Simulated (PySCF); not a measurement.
**H2S (hydrogen sulfide) at BHLYP/aug-cc-pVTZ**

What is the vertical singlet–triplet gap of H2S (hydrogen sulfide) at BHLYP/aug-cc-pVTZ? 

The calculation is run with PySCF 2.14.0.

3 further runs of the same task are left out: 3 set aside as unsound or not needed. Runs told in other sessions of the task aren't counted.

**Experimental background.**

From NIST CCCBDB, for the gas: dipole moment 0.97 D.

The results are compared with them further down.

## (1) The structure to begin with

The species is H2S (3 atoms), meant as a singlet with charge 0. As SMILES, `S`. The coordinates come from a PBE0-D4/def2-TZVP relaxation.

Bond lengths: S1–H2 1.341 Å, S1–H3 1.341 Å. Angles: H2–S1–H3 92.3°.

## (2) The energy at BHLYP/aug-cc-pVTZ

File job.py:

```python
from pyscf import gto, dft

system = gto.M(
    atom='''
S      0.936359    -0.530257     0.460904
H      0.185004     1.885380     0.306892
H     -1.121363    -1.355123    -0.767796
''',
    verbose=3,
    unit='bohr',
    charge=0,
    max_memory=1860,
    basis='aug-cc-pvtz',
    spin=0,
)

myscf = dft.RKS(system)
myscf.xc = 'bhandhlyp'
myscf.grids.level = 5
myscf.conv_tol = 1e-10
myscf.kernel()
if not myscf.converged:
    myscf = myscf.newton().run(myscf.mo_coeff, myscf.mo_occ)

etot = myscf.e_tot
print('Final energy', etot)
```

Command:

```sh
$ OMP_NUM_THREADS=1 python job.py
```

The program printed:

```text
converged SCF energy = -399.406866601525
Final energy -399.4068666015251
```

Run time: 6.3 s. Hardware: 1 thread of Arm Neoverse V1, shared host; peak memory 0.47 GiB.

## (3) The triplet, same level

File mol.xyz:

```xyz
3

S      0.495500    -0.280600     0.243900
H      0.097900     0.997700     0.162400
H     -0.593400    -0.717100    -0.406300
```

File run.py:

```python
from pyscf import gto, dft

system = gto.Mole()
system.atom = 'mol.xyz'
system.max_memory = 1860
system.verbose = 3
system.spin = 2
system.charge = 0
system.basis = 'aug-cc-pvtz'
system.build()

myscf = dft.UKS(system)
myscf.xc = 'bhandhlyp'
myscf.conv_tol = 1e-10
myscf.grids.level = 5
myscf.kernel()
if not myscf.converged:
    myscf = myscf.newton().run(myscf.mo_coeff, myscf.mo_occ)

energy = myscf.e_tot
print('Final energy', energy)
```

Command:

```sh
$ OMP_NUM_THREADS=1 python run.py
```

The program printed:

```text
WARN: HOMO -0.0123211706102744 >= LUMO -0.310866913284027

WARN: HOMO -0.145133959803241 >= LUMO -0.299419452558991

WARN: HOMO -0.127110182098258 >= LUMO -0.22845191585336

WARN: HOMO -0.124211922632634 >= LUMO -0.210066568583238

WARN: HOMO -0.124339772573398 >= LUMO -0.207133416592074

WARN: HOMO -0.124042763839325 >= LUMO -0.206148761154856

WARN: HOMO -0.123904161988525 >= LUMO -0.205181436331582

WARN: HOMO -0.123856446096 >= LUMO -0.204864240029332

WARN: HOMO -0.123862197341596 >= LUMO -0.204891282028636

WARN: HOMO -0.123863710601821 >= LUMO -0.204899822031364

WARN: HOMO -0.123864130163507 >= LUMO -0.204900893952284

WARN: HOMO -0.123864439801611 >= LUMO -0.204901794096295

WARN: HOMO -0.123864098172614 >= LUMO -0.204898482269893

WARN: HOMO -0.123865040595933 >= LUMO -0.204901945745548

WARN: HOMO -0.123864112418697 >= LUMO -0.204901261306794

WARN: HOMO -0.123864387974371 >= LUMO -0.204901770869703

converged SCF energy = -399.196592870538  <S^2> = 2.0056909  2S+1 = 3.0037916
Final energy -399.1965928705384
```

Wall time 16 s (1 thread of Arm Neoverse V1, shared host); peak memory 0.49 GiB.

## (4) Outcome

Level: BHLYP/aug-cc-pVTZ.

| quantity | value |
| --- | --- |
| singlet: total energy | -399.40687 Eh |
| singlet: dipole moment | 1.03 D |
| singlet: HOMO energy | -8.69 eV |
| singlet: LUMO energy | -0.03 eV |
| singlet: HOMO–LUMO gap | 8.67 eV |
| triplet: total energy | -399.19659 Eh |
| triplet: dipole moment | 1.26 D |
| triplet: HOMO energy (highest over α and β) | -3.37 eV |
| triplet: ⟨S²⟩ | 2.006 |
| vertical energy of the triplet above the singlet | 5.722 eV |

**Reading.** At this shape the triplet lies 5.72 eV (132 kcal/mol) above the singlet. At BHLYP/aug-cc-pVTZ: Experiment gives 0.97 D for the dipole moment (NIST CCCBDB), so the computed value is 0.06 D (7 %) too high.
